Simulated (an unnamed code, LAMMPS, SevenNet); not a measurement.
How well does each level of theory give the bulk modulus of rock-salt KF?

Reference value: 34.2 GPa (measured, 4 K, not corrected to a static lattice; as tabulated in Doll and Stoll (1997), arXiv:cond-mat/9707218).

```
level (code)                                  value (GPa)  cell (Å³/atom)  difference (%)
--------------------------------------------  -----------  --------------  --------------
ionic model catlow1977 (shell model, LAMMPS)         38.1           18.00           +11.4
SevenNet-l3i5 (SevenNet)                             29.9           19.86           -12.6
LDA (unnamed code)                                         43.7           17.20             +28
PBE (unnamed code)                                         29.0           19.91           -15.2
PBEsol (unnamed code)                                      33.1           18.68            -3.2
r²SCAN (unnamed code)                                      35.2           18.80            +2.9
PBE0 (unnamed code)                                        31.5           19.32            -7.9
```

Leaving aside ionic model catlow1977, which can be fitted to such values or carry a doubt: Nearest (r²SCAN), and those too close to it to rank against it, with a margin of 5.3 % (twice that across the reference) picked here for doubts on the reference and the settings, and for temperature and zero-point motion: r²SCAN (+2.9 %), PBEsol (-3.2 %), PBE0 (-7.9 %), SevenNet-l3i5 (-12.6 %). Among these, PBEsol is nearer than SevenNet-l3i5 by more than the margin. LDA (+28 %) misses by most. Within 10 %: PBEsol, r²SCAN, PBE0. The least costly first-principles kind among them: DFT without exact exchange (PBEsol, r²SCAN).

Published values of wave-function and many-body methods: 34.8 GPa (published incremental CCSD(T) value, static lattice; Doll and Stoll (1997), arXiv:cond-mat/9707218).

The measured value isn't corrected to a static lattice, so vibrations enter the comparison.  Each level is taken at its own relaxed cell. Cutoffs and k meshes differ between the levels. The unnamed code's density-functional and Hartree–Fock values are scalar-relativistic unless marked +SOC, with PAW data made under PBE.

Empirical potentials (ionic model catlow1977) are fitted to chosen data, which need not cover the solid at hand: agreement can be built in, and what lay outside the fit can be far off. Machine-learned potentials (SevenNet-l3i5) are trained on DFT data, which may include these solids.

Differences are worked out from the printed values.

The unnamed code is an electronic-structure program.
